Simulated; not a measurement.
System: tetradymite Bi₂Se₃. Method: r²SCAN-D4 (plane waves, PAW).

Numerical settings: plane-wave cutoff 560 eV, 10×10×10 k mesh, Fermi–Dirac smearing 0.01 eV, scalar-relativistic PAW data made under PBE.

Shape and atoms are relaxed at each volume.

The direct gap at Γ against volume; x = 100 ln(V/29.304 Å³). One gap is withheld.

```csv
V (Å³/atom),x,gap (eV)
28.132,-4.08,0.518
28.718,-2.02,0.595
29.304,0.00,0.679
29.890,1.98,0.768
30.476,3.92,?
```

Task: Fit a straight line to the rows shown, give the volume deformation potential and predict the withheld gap.

Result: Means of the 4 rows: x̄ = -1.030, ȳ = 0.6400 eV. Σ(x − x̄)(y − ȳ) = 0.8421 and Σ(x − x̄)² = 20.404, so the slope is 0.0413 eV per unit of x, and dE_g/d ln V = 4.1 eV. At x = 3.92: 0.6400 + (0.0413) × (3.92 − (-1.030)) = 0.844 eV. The run gives 0.865 eV, 0.021 eV above the line, as the curve bends the same way over all rows.

Measured, for comparison: band gap 0.3 eV (temperature not stated, not corrected to a static lattice; as tabulated in Park and Ryu (2016), arXiv:1610.06451).

Spin–orbit coupling is not included. In Bi₂Se₃ it inverts the band edges at Γ (a topological insulator), so neither the gap nor its slope with volume found here carries over to the real crystal.

Note: the bulk modulus comes from volumes at which shape and atoms were relaxed.
